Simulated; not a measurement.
MgS (rock salt, Fm-3m), the unnamed program at the LDA level (PAW), all energies at zero smearing, with the estimated change up to a 700 eV cutoff added, with one set of potentials and settings (totals compare only within such a set). Cell of 2 atoms (1 S, 1 Mg): -2774.180 eV.

```tsv
element	reference phase	E (eV/atom)
S	Fddd, 32 atoms in the cell	-869.4931
Mg	P6_3/mmc, 2 atoms in the cell	-1901.6031
```

Formation energy per atom, worked out: (-2774.180 − 1×(-869.4931) − 1×(-1901.6031))/2 = -1.542 eV/atom (-149 kJ per mol of atoms), at 0 K, without zero-point energy or fitted corrections.

Measured, for comparison: ΔH_f (eV/atom) -1.79 [room temperature; 298 K; as given in Yubo Zhang, Daniil A. Kitchaev, Julia Yang et al., npj Computational Materials (2018), doi:10.1038/s41524-018-0065-z] against -1.54. The calculation is for a static lattice.

Symmetry was held in the LDA relaxation; phonons on a q-mesh show no instability. The references are the lowest solids computed at this level, not always the standard phases.

Potentials: the later of the program's two PAW sets.
